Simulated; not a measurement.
AlRu: computed property card

AlRu:
```cif
data_AlRu
_chemical_formula_sum 'Al1 Ru1'
_space_group_name_H-M_alt 'Pm-3m'
_space_group_IT_number 221
_space_group_name_Hall '-P 4 2 3'
_cell_length_a 2.95380
_cell_length_b 2.95380
_cell_length_c 2.95380
_cell_angle_alpha 90.000
_cell_angle_beta 90.000
_cell_angle_gamma 90.000
loop_
_atom_site_label
_atom_site_type_symbol
_atom_site_symmetry_multiplicity
_atom_site_Wyckoff_symbol
_atom_site_fract_x
_atom_site_fract_y
_atom_site_fract_z
_atom_site_occupancy
Al1 Al 1 a 0.00000 0.00000 0.00000 1
Ru1 Ru 1 b 0.50000 0.50000 0.50000 1
```

Space group Pm-3m (No. 221), CsCl type; conventional cell a = b = c = 2.954 Å, α = β = γ = 90.00°.

Method: LDA (plane waves, PAW). Structure relaxed to zero pressure with the same functional. Other levels are named where they apply.

### Cell and energy

Volume per atom: 12.89 Å³
Density: 8.25 g/cm³
Formation energy from the elements (no fitted shifts): -0.65 eV/atom

### Electronic structure

- Electronic character = metallic (no gap)
- Density of states at the Fermi level = 0.77 states/eV per atom (mean over ±0.08 eV)

### Mechanics

* **Bulk modulus (Birch–Murnaghan fit)**: 231 GPa
* **Pressure derivative B′**: 4.4
* **Elastic constants (relaxed ions, GPa)**: C11 = 358, C12 = 168, C44 = 140
* **Mechanical stability**: stable (all eigenvalues of C positive)
* **Hill bulk and shear moduli**: 232 and 120 GPa
* **Young's modulus**: 306 GPa
* **Poisson's ratio**: 0.28
* **Debye temperature from the elastic constants**: 539 K

### Phonons

Highest zone-centre frequency: 325 cm⁻¹
Zone-centre stability: no imaginary mode at Γ

Measured values beside these (the calculation is for a static lattice, so differences also hold thermal and zero-point effects unless the basis says static lattice):

```tsv
quantity	measured	LDA	basis and source
ΔH_f (eV/atom)	-0.64	-0.65	room temperature; 298 K; as given in Amanda Wang, Ryan Kingsbury, Matthew McDermott et al., Scientific Reports (2021), doi:10.1038/s41598-021-94550-5
```

The cell was relaxed with LDA under the symmetry of its start. No spin polarisation was allowed. As this level gives no gap, shear constants depend on the k-mesh and smearing (Fermi–Dirac, 0.1 eV here). As this level gives no gap, phonon frequencies hold no LO–TO term and depend on the k-mesh and smearing (Fermi–Dirac, 0.1 eV here). The references are the lowest solids computed at this level, not always the standard phases. Spin–orbit coupling is left out wherever it is not named.

Potentials: the earlier of the program's two PAW sets. The files were generated under PBE; for other functionals the program regenerates the frozen cores, and for LDA and PBEsol the local potential too.
